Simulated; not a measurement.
Computed properties of Cr

Cr:
```yaml
crystal:
  lattice:
    - [2.96175, 0.00000, 0.00000]
    - [0.00000, 2.96175, 0.00000]
    - [0.00000, 0.00000, 2.96175]
  atoms:
    - { symbol: Cr, position: [0.00000, 0.00000, 0.00000] }
    - { symbol: Cr, position: [0.50000, 0.50000, 0.50000] }
```

Space group Im-3m (No. 229), bcc (W type); conventional cell a = 2.9618 Å, b = 2.9618 Å, c = 2.9618 Å, α = 90.00°, β = 90.00°, γ = 90.00°.

Method: the unnamed program at the r²SCAN level (PAW). The run started spin-polarised and ended antiferromagnetic, with opposite moments on the corner and body-centre atoms. The cell and atoms are relaxed at this level. Other levels are named where they apply.

Cell and energy:

* **Volume per atom**: 12.99 Å³
* **Density**: 6.65 g/cm³

Electronic structure:

* **Electronic character**: metallic (no gap)
* **Density of states at the Fermi level**: 0.10 states/eV per atom (mean over ±0.08 eV)

Magnetism:

- Magnetic order = antiferromagnetic
- Net moment = 0.00 μB per atom
- Absolute magnetization = 5.41 μB per two-atom cell

Measured values beside these (the calculation is for a static lattice, so differences also hold thermal and zero-point effects unless the basis says static lattice):

```tsv
quantity	measured	r²SCAN	basis and source
a (Å)	2.877	2.962	static lattice; 0 K; corrected for temperature and zero-point phonon effects; as given in H. Levämäki, M. P. J. Punkkinen, K. Kokko et al., Physical Review B (2014), arXiv:1402.3671
```

Symmetry was held in the r²SCAN relaxation, as lowered by the spin order. The final state is antiferromagnetic, chosen from 4 collinear starts compared on coarse meshes (ties went to the first, and starts can fall back to one state), not a proven ground state. Textbook magnetic order: a spin-density-wave antiferromagnet. Other orbital occupations within this spin state were not tried. For itinerant 3d metals, meta-GGAs of the SCAN family and hybrids are commonly reported to give too large moments. Point labels and valley counts follow the cell and symmetry of the run, lower than the named group.

Potentials: the earlier of the program's two PAW sets. The files were generated under PBE; for other functionals the program regenerates the frozen cores, and for LDA and PBEsol the local potential too.
